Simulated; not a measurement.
Cubic ReO3 was calculated with PBEsol (PAW).

Run with plane-wave cutoff 520 eV, 14×14×14 k mesh, Fermi–Dirac smearing 0.05 eV, no spin polarisation, scalar-relativistic PAW data made under PBE.

Energies at three volumes about the minimum:

```
V (Å³/atom)  E − E_lowest (meV/atom)
-----------  -----------------------
12.883                          4.42
13.146                          0.00
13.409                          4.10
```

**Question.** Fit a parabola by hand: where is the minimum, what lattice constant follows, and what is the bulk modulus?

**Answer.** Slopes: (0.00 − 4.42)/(13.146 − 12.883) = -16.806 and (4.10 − 0.00)/(13.409 − 13.146) = 15.589 meV/Å³. Curvature E″ = 2 × (15.589 − (-16.806))/(13.409 − 12.883) = 123.175 meV/Å⁶. From the middle of the first interval, the slope vanishes at V0 = 13.0145 − (-16.806)/123.175 = 13.151 Å³/atom. B = V0 E″ = 13.151 × 123.175 meV/Å³ × 0.1602 GPa per meV/Å³ = 260 GPa. With 4 atoms in the cube, a = (4 × 13.151)^(1/3) = 3.747 Å. The full Birch–Murnaghan fit to all volumes gives V0 = 13.146 Å³/atom and B0 = 259 GPa.

Measured, for comparison: lattice constant a 3.750 Å (12 K, zero-point motion not removed; as tabulated in Božin et al. (2012), arXiv:1206.7116).

The program is a code for electronic structure.
